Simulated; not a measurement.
Chalcopyrite AgGaSe2, treated with r²SCAN+rVV10 (PAW).

Settings: plane-wave cutoff 560 eV, 8×8×8 k mesh, Fermi–Dirac smearing 0.01 eV, no spin polarisation, scalar-relativistic PAW data made under PBE.

Cell (relaxed at this level):

AgGaSe₂ is modelled in the tetragonal space group I-42d (No. 122), the chalcopyrite structure, Pearson symbol tI16. Conventional cell: a = b = 5.9896 Å, c = 10.9137 Å, α = β = γ = 90.00°. Ga on 4b sees 4 Se at 2.412 Å (tetrahedral). Ag on 4a sees 4 Se at 2.635 Å (tetrahedral). Se on 8d is coordinated by 2 Ga at 2.412 Å and 2 Ag at 2.635 Å (tetrahedral). (Neighbours: up to the widest gap in distance over summed covalent radii, below 1.35, at either atom; cation-cation and far metal-metal contacts left out.)
(The calculation used a cell of 8 atoms; values per cell refer to that cell.)

### Question
Predict the bulk modulus B0, band gap and pressure derivative B′ of the bulk modulus.

### Answer

- bulk modulus B0: 60.6 GPa
- band gap: 0.84 eV
- pressure derivative B′ of the bulk modulus: 4.6

Measured, for comparison: band gap 1.83 eV (temperature not stated, no zero-point or thermal correction, direct or pseudo-direct at Γ; as tabulated in Ghosh et al. (2024), arXiv:2401.16805).

Note: the bulk modulus comes from volumes at which shape and atoms were relaxed.

Spin–orbit coupling is not included.

Computed values are for the static lattice.

Cost on a shared machine: around 50 core-minutes (rough).

The program is a quantum-chemistry and plane-wave code.
